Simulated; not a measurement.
## ZrS₂, first-principles data

ZrS₂:
```cif
data_S2Zr
_chemical_formula_sum 'Zr1 S2'
_space_group_name_H-M_alt 'P-3m1'
_space_group_IT_number 164
_space_group_name_Hall '-P 3 2"'
_cell_length_a 3.69133
_cell_length_b 3.69133
_cell_length_c 6.09947
_cell_angle_alpha 90.000
_cell_angle_beta 90.000
_cell_angle_gamma 120.000
loop_
_atom_site_label
_atom_site_type_symbol
_atom_site_symmetry_multiplicity
_atom_site_Wyckoff_symbol
_atom_site_fract_x
_atom_site_fract_y
_atom_site_fract_z
_atom_site_occupancy
Zr1 Zr 1 a 0.00000 0.00000 0.00000 1
S1 S 2 d 0.33333 0.66667 0.23550 1
```

Space group P-3m1 (No. 164), CdI2 type; conventional cell a = b = 3.691 Å, c = 6.099 Å, α = β = 90.00°, γ = 120.00°.

Method: r²SCAN (plane waves, PAW). The cell and atoms are relaxed at this level. Other levels are named where they apply.

**Cell and energy**

```yaml
volume_per_atom: 23.99 Å³
density: 3.58 g/cm³
Formation energy from the elements (no fitted shifts): -1.80 eV/atom
```

**Electronic structure**

```yaml
band_gap: 1.37 eV (indirect)
valence_band_maximum: on the K–Γ line, 78 % of the way from K
conduction_band_minimum: at L (3 equivalent valleys)
smallest_direct_gap_on_the_standard_path: 2.00 eV
```

Measured values beside these (the calculation is for a static lattice, so differences also hold thermal and zero-point effects unless the basis says static lattice):

```tsv
quantity	measured	r²SCAN	basis and source
gap (eV)	1.70	1.37 (no spin–orbit coupling)	fundamental, indirect; temperature not stated; as given in Miłosz Rybak, Tomasz Woźniak, Magdalena Birowska et al., Nanomaterials (2022), arXiv:2210.12074
a (Å)	3.662	3.691	temperature not stated; as given in Torbjörn Björkman, The Journal of Chemical Physics (2014), arXiv:1406.2436
c (Å)	5.805	6.099	temperature not stated; as given in Torbjörn Björkman, The Journal of Chemical Physics (2014), arXiv:1406.2436
ΔH_f (eV/atom)	-1.96	-1.80	room temperature; 298 K; as given in Yubo Zhang, Daniil A. Kitchaev, Julia Yang et al., npj Computational Materials (2018), doi:10.1038/s41524-018-0065-z
```

The cell was relaxed with r²SCAN under the symmetry of its start. The run is not spin-polarised. A crystal of weakly bound layers computed without a dispersion correction: the cell and the soft elastic constants depend strongly on that. The references are the lowest solids computed at this level, not always the standard phases. Spin–orbit coupling is left out wherever it is not named.

Potentials: the later of the program's two PAW sets.
